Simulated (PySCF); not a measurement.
**Ways to converge the SCF of SH**

The same problem is solved with other solver options, one edit a run.

The runs use PySCF 2.14.0; each script names its method and basis.

1 further run of the same task is left out (it didn't finish).

**1. Starting geometry**

SH: 2 atoms, charge 0, spin multiplicity 2.

Bond lengths: H1–S2 1.305 Å.

**2. The base run**

The input, input.py:

```python
from pyscf import gto, dft

mol = gto.M(
    atom='H 0 0 0; S 0 0 1.305',
    basis='crenbl',
    ecp={'S': 'crenbl'},
    charge=0,
    spin=1,
    verbose=4,
)
mf = dft.UKS(mol, xc='b3lyp')
mf.kernel()
mf.mulliken_pop()
mf.dip_moment()
print('orbital energies (hartree):', [e[max(0, n-3):n+3].round(4) for e, n in zip(mf.mo_energy, mol.nelec)])
```

On the command line:

```console
$ OMP_NUM_THREADS=1 python input.py
```

The log of this run is left out.

In short: E(SCF) = -10.707926 Eh, 8 cycles, ⟨S²⟩ = 0.751, μ = 1.32 D.

The bond length is a typed value, not an optimised one.

**3. Level shift 1 hartree**

Run 1 changes level shift: none → 1 hartree.

Edit input.py of step 2 so:

```diff
@@ -11,2 +11,3 @@
 mf = dft.UKS(mol, xc='b3lyp')
+mf.level_shift = 1.0
 mf.kernel()
```

On the command line:

```console
$ OMP_NUM_THREADS=1 python input.py
```

What it wrote:

```text
PySCF version 2.14.0

[INPUT] verbose = 4
[INPUT] num. atoms = 2
[INPUT] num. electrons = 7
[INPUT] charge = 0
[INPUT] spin (= nelec alpha-beta = 2S) = 1
[INPUT] symmetry False subgroup None
[INPUT] Mole.unit = angstrom
[INPUT] Symbol           X                Y                Z      unit          X                Y                Z       unit  Magmom
[INPUT]  1 H      0.000000000000   0.000000000000   0.000000000000 AA    0.000000000000   0.000000000000   0.000000000000 Bohr   0.0
[INPUT]  2 S      0.000000000000   0.000000000000   1.305000000000 AA    0.000000000000   0.000000000000   2.466092592557 Bohr   0.0

nuclear repulsion = 2.43299867089655
number of shells = 12
number of NR pGTOs = 20
number of NR cGTOs = 20
basis = crenbl
ecp = {'S': 'crenbl'}

******** <class 'pyscf.dft.uks.UKS'> ********
method = UKS
initial guess = minao
damping factor = 0
level_shift factor = 1.0
DIIS = <class 'pyscf.scf.diis.CDIIS'>
diis_start_cycle = 1
diis_space = 8
diis_damp = 0
SCF conv_tol = 1e-09
SCF conv_tol_grad = None
SCF max_cycles = 50
direct_scf = True
direct_scf_tol = 1e-13
number electrons alpha = 4  beta = 3
XC library pyscf.dft.libxc version 7.0.0
    S. Lehtola, C. Steigemann, M. J.T. Oliveira, and M. A.L. Marques.,  SoftwareX 7, 1–5 (2018)
XC functionals = b3lyp
    P. J. Stephens, F. J. Devlin, C. F. Chabalowski, and M. J. Frisch.,  J. Phys. Chem. 98, 11623 (1994)
radial grids:
    Treutler-Ahlrichs [JCP 102, 346 (1995); DOI:10.1063/1.469408] (M4) radial grids

becke partition: Becke, JCP 88, 2547 (1988); DOI:10.1063/1.454033
pruning grids: <function nwchem_prune>
grids dens level: 3
symmetrized grids: False
atomic radii adjust function: <function treutler_atomic_radii_adjust>
small_rho_cutoff = 0
Set gradient conv threshold to 3.16228e-05
tot grids = 28688
init E= -0.600921428576916
[... the frontier-level lines of each cycle are left out ...]

cycle= 1 E= -10.6761919663373  delta_E= -10.1  |g|= 0.385  |ddm|= 1.19
cycle= 2 E= -10.7012875118871  delta_E= -0.0251  |g|= 0.0769  |ddm|= 0.156
cycle= 3 E= -10.7062108922978  delta_E= -0.00492  |g|= 0.0373  |ddm|= 0.0846
cycle= 4 E= -10.7073059952291  delta_E= -0.0011  |g|= 0.0221  |ddm|= 0.0435
cycle= 5 E= -10.7077018294176  delta_E= -0.000396  |g|= 0.013  |ddm|= 0.0278
cycle= 6 E= -10.7078377921843  delta_E= -0.000136  |g|= 0.00808  |ddm|= 0.0167
cycle= 7 E= -10.7078902302753  delta_E= -5.24e-05  |g|= 0.00505  |ddm|= 0.0106
cycle= 8 E= -10.7079105528972  delta_E= -2.03e-05  |g|= 0.00327  |ddm|= 0.00666
cycle= 9 E= -10.7079190201418  delta_E= -8.47e-06  |g|= 0.00215  |ddm|= 0.0043
cycle= 10 E= -10.7079226695459  delta_E= -3.65e-06  |g|= 0.00143  |ddm|= 0.00281
cycle= 11 E= -10.7079242838614  delta_E= -1.61e-06  |g|= 0.000965  |ddm|= 0.00186
cycle= 12 E= -10.7079250179388  delta_E= -7.34e-07  |g|= 0.000654  |ddm|= 0.00125
cycle= 13 E= -10.7079253560532  delta_E= -3.38e-07  |g|= 0.000446  |ddm|= 0.00084
cycle= 14 E= -10.707925514237  delta_E= -1.58e-07  |g|= 0.000306  |ddm|= 0.000571
cycle= 15 E= -10.70792558873  delta_E= -7.45e-08  |g|= 0.00021  |ddm|= 0.00039
cycle= 16 E= -10.7079256241321  delta_E= -3.54e-08  |g|= 0.000145  |ddm|= 0.000268
cycle= 17 E= -10.7079256409996  delta_E= -1.69e-08  |g|= 0.0001  |ddm|= 0.000185
cycle= 18 E= -10.7079256490759  delta_E= -8.08e-09  |g|= 6.91e-05  |ddm|= 0.000128
cycle= 19 E= -10.7079256529482  delta_E= -3.87e-09  |g|= 4.78e-05  |ddm|= 8.84e-05
cycle= 20 E= -10.7079256548086  delta_E= -1.86e-09  |g|= 3.31e-05  |ddm|= 6.13e-05
cycle= 21 E= -10.7079256557028  delta_E= -8.94e-10  |g|= 2.29e-05  |ddm|= 4.25e-05
Extra cycle  E= -10.7079256563288  delta_E= -6.26e-10  |g|= 1.56e-05  |ddm|= 0.000114
converged SCF energy = -10.7079256563288  <S^2> = 0.75083707  2S+1 = 2.0008369
 ** Mulliken pop       alpha | beta **
pop of  0 H 1s        0.00338 | 0.00355
pop of  0 H 2s        0.05974 | 0.06250
pop of  0 H 3s        0.30609 | 0.32746
pop of  0 H 4s        0.06964 | 0.08031
pop of  1 S 3s       -0.00003 | -0.00004
pop of  1 S 4s       -0.11549 | -0.11243
pop of  1 S 5s        0.64604 | 0.62738
pop of  1 S 6s        0.46024 | 0.46213
pop of  1 S 3px      -0.00029 | -0.00019
pop of  1 S 3py      -0.00029 | -0.00011
pop of  1 S 3pz      -0.00017 | -0.00017
pop of  1 S 4px      -0.00511 | -0.00303
pop of  1 S 4py      -0.00525 | -0.00168
pop of  1 S 4pz      -0.00359 | -0.00335
pop of  1 S 5px       0.47449 | 0.29197
pop of  1 S 5py       0.48157 | 0.16170
pop of  1 S 5pz       0.33515 | 0.31958
pop of  1 S 6px       0.53091 | 0.35482
pop of  1 S 6py       0.52397 | 0.19651
pop of  1 S 6pz       0.23900 | 0.23307
In total             4.00000 | 3.00000
 ** Mulliken atomic charges   ( Nelec_alpha | Nelec_beta ) **
charge of  0H =      0.08733  (     0.43885      0.47382 )
charge of  1S =     -0.08733  (     3.56115      2.52618 )
Dipole moment(X, Y, Z, Debye): -0.00000, -0.00000, -1.31890
orbital energies (hartree): [array([-0.4137, -0.3209, -0.2726,  0.0318,  0.287 ,  0.455 ]), array([-0.7213, -0.3974, -0.2562, -0.1759,  0.0394,  0.2932])]
```

It took 2.9 s on 1 thread of Arm Neoverse N1, shared host.

Outcome: E(SCF) = -10.707926 Eh (no change), 21 cycles, ⟨S²⟩ = 0.751, μ = 1.32 D.

**4. Convergence threshold 1e-05 hartree**

Run 2 changes convergence threshold: default → 1e-05 hartree.

Edit input.py of step 2 so:

```diff
@@ -11,2 +11,3 @@
 mf = dft.UKS(mol, xc='b3lyp')
+mf.conv_tol = 1e-05
 mf.kernel()
```

On the command line:

```console
$ OMP_NUM_THREADS=1 python input.py
```

What it wrote:

```text
[... 24 set-up lines left out, the same as in an earlier log ...]
level_shift factor = 0
[... 4 set-up lines left out, the same as in an earlier log ...]
SCF conv_tol = 1e-05
[... 18 set-up lines left out, the same as in an earlier log ...]
Set gradient conv threshold to 0.00316228
[... 1 set-up line left out, the same as in an earlier log ...]
init E= -0.600921428576916
[... the frontier-level lines of each cycle are left out ...]

cycle= 1 E= -10.6789017736554  delta_E= -10.1  |g|= 0.359  |ddm|= 1.17
cycle= 2 E= -10.6972243157938  delta_E= -0.0183  |g|= 0.119  |ddm|= 0.466
cycle= 3 E= -10.7062666840065  delta_E= -0.00904  |g|= 0.047  |ddm|= 0.283
cycle= 4 E= -10.7079242308926  delta_E= -0.00166  |g|= 0.000827  |ddm|= 0.0762
cycle= 5 E= -10.7079254238649  delta_E= -1.19e-06  |g|= 0.000253  |ddm|= 0.00204
Extra cycle  E= -10.7079255381578  delta_E= -1.14e-07  |g|= 0.000102  |ddm|= 0.000593
converged SCF energy = -10.7079255381578  <S^2> = 0.75082357  2S+1 = 2.0008234
 ** Mulliken pop       alpha | beta **
pop of  0 H 1s        0.00338 | 0.00354
pop of  0 H 2s        0.05977 | 0.06247
pop of  0 H 3s        0.30622 | 0.32733
pop of  0 H 4s        0.06969 | 0.08025
pop of  1 S 3s       -0.00003 | -0.00004
pop of  1 S 4s       -0.11549 | -0.11243
pop of  1 S 5s        0.64603 | 0.62743
pop of  1 S 6s        0.46027 | 0.46207
pop of  1 S 3px      -0.00029 | -0.00026
pop of  1 S 3py      -0.00029 | -0.00003
pop of  1 S 3pz      -0.00017 | -0.00017
pop of  1 S 4px      -0.00500 | -0.00416
pop of  1 S 4py      -0.00536 | -0.00055
pop of  1 S 4pz      -0.00359 | -0.00335
pop of  1 S 5px       0.46856 | 0.40111
pop of  1 S 5py       0.48749 | 0.05260
pop of  1 S 5pz       0.33504 | 0.31971
pop of  1 S 6px       0.53673 | 0.48737
pop of  1 S 6py       0.51816 | 0.06392
pop of  1 S 6pz       0.23889 | 0.23317
In total             4.00000 | 3.00000
 ** Mulliken atomic charges   ( Nelec_alpha | Nelec_beta ) **
charge of  0H =      0.08734  (     0.43906      0.47360 )
charge of  1S =     -0.08734  (     3.56094      2.52640 )
Dipole moment(X, Y, Z, Debye):  0.00000, -0.00000, -1.31895
orbital energies (hartree): [array([-0.4138, -0.3209, -0.2726,  0.0317,  0.287 ,  0.455 ]), array([-0.7213, -0.3974, -0.2562, -0.1759,  0.0394,  0.2932])]
```

Run time: 1.7 s. Hardware: 1 thread of Arm Neoverse N1, shared host.

This run: E(SCF) = -10.707926 Eh (no change), 5 cycles, ⟨S²⟩ = 0.751, μ = 1.32 D.

**5. Initial guess sap**

Run 3 changes initial guess: minao → sap.

Edit input.py of step 2 so:

```diff
@@ -11,2 +11,3 @@
 mf = dft.UKS(mol, xc='b3lyp')
+mf.init_guess = 'sap'
 mf.kernel()
```

On the command line:

```console
$ OMP_NUM_THREADS=1 python input.py
```

What it wrote:

```text
[... 22 set-up lines left out, the same as in an earlier log ...]
initial guess = sap
[... 26 set-up lines left out, the same as in an earlier log ...]
Initial guess from superposition of atomic potentials (doi:10.1021/acs.jctc.8b01089)
This is the Gaussian fit version as described in doi:10.1063/5.0004046.
Found SAP basis sapgrasplarge
[... 1 set-up line left out, the same as in an earlier log ...]
WARN: SAP basis coefficients must be equal or closeto total electronic charge: -17.000000000000004 !≃ 7
Check fails with value 10.000000000000004
[... 1 set-up line left out, the same as in an earlier log ...]
[... the frontier-level lines of each cycle are left out ...]
[... 1 set-up line left out, the same as in an earlier log ...]
init E= -4.63190163288846

cycle= 1 E= -9.65044684398763  delta_E= -5.02  |g|= 1.15  |ddm|=   12
cycle= 2 E= -10.2511691603293  delta_E= -0.601  |g|= 0.743  |ddm|= 3.51
cycle= 3 E= -10.7052439379315  delta_E= -0.454  |g|= 0.0512  |ddm|=    2
cycle= 4 E= -10.7078017449959  delta_E= -0.00256  |g|= 0.0115  |ddm|= 0.113
cycle= 5 E= -10.707924907835  delta_E= -0.000123  |g|= 0.000698  |ddm|= 0.0207
cycle= 6 E= -10.7079255081111  delta_E= -6e-07  |g|= 0.000184  |ddm|= 0.00141
cycle= 7 E= -10.7079255816362  delta_E= -7.35e-08  |g|= 3.2e-05  |ddm|= 0.000627
cycle= 8 E= -10.7079255832098  delta_E= -1.57e-09  |g|= 1.76e-06  |ddm|= 0.000102
cycle= 9 E= -10.7079255832239  delta_E= -1.41e-11  |g|= 6.74e-07  |ddm|= 9.88e-06
Extra cycle  E= -10.707925583232  delta_E= -8.1e-12  |g|= 6.44e-07  |ddm|= 6.22e-06
converged SCF energy = -10.707925583232  <S^2> = 0.75083723  2S+1 = 2.0008371
 ** Mulliken pop       alpha | beta **
pop of  0 H 1s        0.00338 | 0.00355
pop of  0 H 2s        0.05974 | 0.06250
pop of  0 H 3s        0.30608 | 0.32745
pop of  0 H 4s        0.06964 | 0.08031
pop of  1 S 3s       -0.00003 | -0.00004
pop of  1 S 4s       -0.11549 | -0.11243
pop of  1 S 5s        0.64605 | 0.62739
pop of  1 S 6s        0.46024 | 0.46212
pop of  1 S 3px      -0.00029 | -0.00013
pop of  1 S 3py      -0.00029 | -0.00017
pop of  1 S 3pz      -0.00017 | -0.00017
pop of  1 S 4px      -0.00521 | -0.00201
pop of  1 S 4py      -0.00514 | -0.00269
pop of  1 S 4pz      -0.00359 | -0.00335
pop of  1 S 5px       0.47982 | 0.19398
pop of  1 S 5py       0.47625 | 0.25970
pop of  1 S 5pz       0.33516 | 0.31959
pop of  1 S 6px       0.52569 | 0.23573
pop of  1 S 6py       0.52919 | 0.31559
pop of  1 S 6pz       0.23900 | 0.23307
In total             4.00000 | 3.00000
 ** Mulliken atomic charges   ( Nelec_alpha | Nelec_beta ) **
charge of  0H =      0.08735  (     0.43884      0.47381 )
charge of  1S =     -0.08735  (     3.56116      2.52619 )
Dipole moment(X, Y, Z, Debye):  0.00000, -0.00000, -1.31904
orbital energies (hartree): [array([-0.4137, -0.3209, -0.2726,  0.0318,  0.287 ,  0.455 ]), array([-0.7213, -0.3974, -0.2562, -0.1759,  0.0394,  0.2932])]
```

It took 2 s on 1 thread of Arm Neoverse N1, shared host.

Result: E(SCF) = -10.707926 Eh (no change), 9 cycles, ⟨S²⟩ = 0.751, μ = 1.32 D.

**6. Damping 0.95**

Run 4 changes damping: none → 0.95.

Edit input.py of step 2 so:

```diff
@@ -11,2 +11,4 @@
 mf = dft.UKS(mol, xc='b3lyp')
+mf.damp = 0.95
+mf.diis_start_cycle = 8
 mf.kernel()
```

On the command line:

```console
$ OMP_NUM_THREADS=1 python input.py
```

What it wrote:

```text
[... 23 set-up lines left out, the same as in an earlier log ...]
damping factor = 0.95
[... 2 set-up lines left out, the same as in an earlier log ...]
diis_start_cycle = 8
[... 23 set-up lines left out, the same as in an earlier log ...]
init E= -0.600921428576916
[... the frontier-level lines of each cycle are left out ...]

cycle= 1 E= -10.6789017736554  delta_E= -10.1  |g|= 0.359  |ddm|= 1.17
cycle= 2 E= -10.6833275719951  delta_E= -0.00443  |g|= 0.334  |ddm|= 0.022
cycle= 3 E= -10.687049519949  delta_E= -0.00372  |g|= 0.312  |ddm|= 0.0202
cycle= 4 E= -10.6901820679197  delta_E= -0.00313  |g|= 0.292  |ddm|= 0.0186
cycle= 5 E= -10.6928209980136  delta_E= -0.00264  |g|= 0.273  |ddm|= 0.017
cycle= 6 E= -10.695046409782  delta_E= -0.00223  |g|= 0.255  |ddm|= 0.0156
cycle= 7 E= -10.6969252546803  delta_E= -0.00188  |g|= 0.239  |ddm|= 0.0144
cycle= 8 E= -10.7044330461668  delta_E= -0.00751  |g|= 0.0678  |ddm|= 0.27
cycle= 9 E= -10.7061169916027  delta_E= -0.00168  |g|= 0.0491  |ddm|= 0.195
cycle= 10 E= -10.7079246004607  delta_E= -0.00181  |g|= 0.000703  |ddm|= 0.0795
cycle= 11 E= -10.7079254560155  delta_E= -8.56e-07  |g|= 0.000221  |ddm|= 0.00173
cycle= 12 E= -10.7079255594816  delta_E= -1.03e-07  |g|= 3.32e-05  |ddm|= 0.000785
cycle= 13 E= -10.7079255612455  delta_E= -1.76e-09  |g|= 7.73e-06  |ddm|= 9.59e-05
cycle= 14 E= -10.7079255613563  delta_E= -1.11e-10  |g|= 8.75e-07  |ddm|= 2.72e-05
Extra cycle  E= -10.7079255613612  delta_E= -4.93e-12  |g|= 5.68e-07  |ddm|= 4.92e-06
converged SCF energy = -10.7079255613612  <S^2> = 0.75083722  2S+1 = 2.000837
 ** Mulliken pop       alpha | beta **
pop of  0 H 1s        0.00338 | 0.00355
pop of  0 H 2s        0.05974 | 0.06250
pop of  0 H 3s        0.30608 | 0.32745
pop of  0 H 4s        0.06964 | 0.08031
pop of  1 S 3s       -0.00003 | -0.00004
pop of  1 S 4s       -0.11549 | -0.11243
pop of  1 S 5s        0.64605 | 0.62739
pop of  1 S 6s        0.46024 | 0.46212
pop of  1 S 3px      -0.00029 | -0.00026
pop of  1 S 3py      -0.00029 | -0.00003
pop of  1 S 3pz      -0.00017 | -0.00017
pop of  1 S 4px      -0.00500 | -0.00416
pop of  1 S 4py      -0.00536 | -0.00055
pop of  1 S 4pz      -0.00359 | -0.00335
pop of  1 S 5px       0.46857 | 0.40109
pop of  1 S 5py       0.48750 | 0.05259
pop of  1 S 5pz       0.33516 | 0.31959
pop of  1 S 6px       0.53672 | 0.48742
pop of  1 S 6py       0.51815 | 0.06391
pop of  1 S 6pz       0.23900 | 0.23307
In total             4.00000 | 3.00000
 ** Mulliken atomic charges   ( Nelec_alpha | Nelec_beta ) **
charge of  0H =      0.08735  (     0.43884      0.47381 )
charge of  1S =     -0.08735  (     3.56116      2.52619 )
Dipole moment(X, Y, Z, Debye): -0.00000,  0.00000, -1.31904
orbital energies (hartree): [array([-0.4137, -0.3209, -0.2726,  0.0318,  0.287 ,  0.455 ]), array([-0.7213, -0.3974, -0.2562, -0.1759,  0.0394,  0.2932])]
```

Wall time 2.4 s (1 thread of Arm Neoverse N1, shared host).

Outcome: E(SCF) = -10.707926 Eh (no change), 14 cycles, ⟨S²⟩ = 0.751, μ = 1.32 D.

The script also starts DIIS later, which adds to the count of cycles.

**7. DIIS space 4**

Run 5 changes DIIS space: default → 4.

Edit input.py of step 2 so:

```diff
@@ -11,2 +11,3 @@
 mf = dft.UKS(mol, xc='b3lyp')
+mf.diis_space = 4
 mf.kernel()
```

On the command line:

```console
$ OMP_NUM_THREADS=1 python input.py
```

What it wrote:

```text
[... 27 set-up lines left out, the same as in an earlier log ...]
diis_space = 4
[... 22 set-up lines left out, the same as in an earlier log ...]
init E= -0.600921428576916
[... the frontier-level lines of each cycle are left out ...]

cycle= 1 E= -10.6789017736554  delta_E= -10.1  |g|= 0.359  |ddm|= 1.17
cycle= 2 E= -10.6972243157938  delta_E= -0.0183  |g|= 0.119  |ddm|= 0.466
cycle= 3 E= -10.7062666840065  delta_E= -0.00904  |g|= 0.047  |ddm|= 0.283
cycle= 4 E= -10.7079242308926  delta_E= -0.00166  |g|= 0.000827  |ddm|= 0.0762
cycle= 5 E= -10.7079254238649  delta_E= -1.19e-06  |g|= 0.000253  |ddm|= 0.00204
cycle= 6 E= -10.7079255568716  delta_E= -1.33e-07  |g|= 4.99e-05  |ddm|= 0.000849
cycle= 7 E= -10.7079255611199  delta_E= -4.25e-09  |g|= 1.08e-05  |ddm|= 0.000149
cycle= 8 E= -10.707925561327  delta_E= -2.07e-10  |g|= 3.79e-06  |ddm|= 3.96e-05
Extra cycle  E= -10.7079255613382  delta_E= -1.13e-11  |g|= 2.67e-06  |ddm|= 1.19e-05
converged SCF energy = -10.7079255613382  <S^2> = 0.7508372  2S+1 = 2.000837
 ** Mulliken pop       alpha | beta **
pop of  0 H 1s        0.00338 | 0.00355
pop of  0 H 2s        0.05974 | 0.06250
pop of  0 H 3s        0.30608 | 0.32745
pop of  0 H 4s        0.06964 | 0.08031
pop of  1 S 3s       -0.00003 | -0.00004
pop of  1 S 4s       -0.11549 | -0.11243
pop of  1 S 5s        0.64605 | 0.62739
pop of  1 S 6s        0.46023 | 0.46212
pop of  1 S 3px      -0.00029 | -0.00026
pop of  1 S 3py      -0.00029 | -0.00003
pop of  1 S 3pz      -0.00017 | -0.00017
pop of  1 S 4px      -0.00500 | -0.00416
pop of  1 S 4py      -0.00536 | -0.00055
pop of  1 S 4pz      -0.00359 | -0.00335
pop of  1 S 5px       0.46857 | 0.40108
pop of  1 S 5py       0.48750 | 0.05259
pop of  1 S 5pz       0.33516 | 0.31959
pop of  1 S 6px       0.53672 | 0.48741
pop of  1 S 6py       0.51815 | 0.06391
pop of  1 S 6pz       0.23900 | 0.23307
In total             4.00000 | 3.00000
 ** Mulliken atomic charges   ( Nelec_alpha | Nelec_beta ) **
charge of  0H =      0.08736  (     0.43884      0.47381 )
charge of  1S =     -0.08736  (     3.56116      2.52619 )
Dipole moment(X, Y, Z, Debye):  0.00000, -0.00000, -1.31906
orbital energies (hartree): [array([-0.4137, -0.3209, -0.2726,  0.0318,  0.287 ,  0.455 ]), array([-0.7213, -0.3974, -0.2562, -0.1759,  0.0394,  0.2932])]
```

It took 2 s on 1 thread of Arm Neoverse N1, shared host.

Result: E(SCF) = -10.707926 Eh (no change), 8 cycles, ⟨S²⟩ = 0.751, μ = 1.32 D.

**8. Side by side**

| run | E(SCF) (hartree) | from base (eV) | cycles | gap, α spin (eV) | SCF dipole (D) |
| --- | --- | --- | --- | --- | --- |
| base | -10.707926 | 0 | 8 | 8.28 | 1.32 |
| level shift 1 hartree | -10.707926 | 0.0000 | 21 | 8.28 | 1.32 |
| convergence threshold 1e-05 hartree | -10.707926 | 0.0000 | 5 | 8.28 | 1.32 |
| initial guess sap | -10.707926 | 0.0000 | 9 | 8.28 | 1.32 |
| damping 0.95 | -10.707926 | 0.0000 | 14 | 8.28 | 1.32 |
| DIIS space 4 | -10.707926 | 0.0000 | 8 | 8.28 | 1.32 |

Wall time on 1 thread of Arm Neoverse N1, shared host, start-up included: base 2 s; level shift 1 hartree 2.9 s; convergence threshold 1e-05 hartree 1.7 s; initial guess sap 2 s; damping 0.95 2.4 s; DIIS space 4 2 s.

Distance from each run's final energy (log10 hartree) by cycle:

| run | cycle 1 | cycle 2 | cycle 3 | cycle 5 | cycle 8 | cycle 12 |
| --- | --- | --- | --- | --- | --- | --- |
| base | -1.5 | -2.0 | -2.8 | -6.9 | < -11 | done |
| level shift 1 hartree | -1.5 | -2.2 | -2.8 | -3.7 | -4.8 | -6.2 |
| convergence threshold 1e-05 hartree | -1.5 | -2.0 | -2.8 | -6.9 | done | done |
| initial guess sap | 0.0 | -0.3 | -2.6 | -6.2 | -10.7 | done |
| damping 0.95 | -1.5 | -1.6 | -1.7 | -1.8 | -2.5 | -8.7 |
| DIIS space 4 | -1.5 | -2.0 | -2.8 | -6.9 | -11.0 | done |

In words: No change of the SCF energy comes from level shift 1 hartree or convergence threshold 1e-05 hartree or initial guess sap or damping 0.95 or DIIS space 4. The base needs 8 cycles and the run with level shift 1 hartree needs 21.
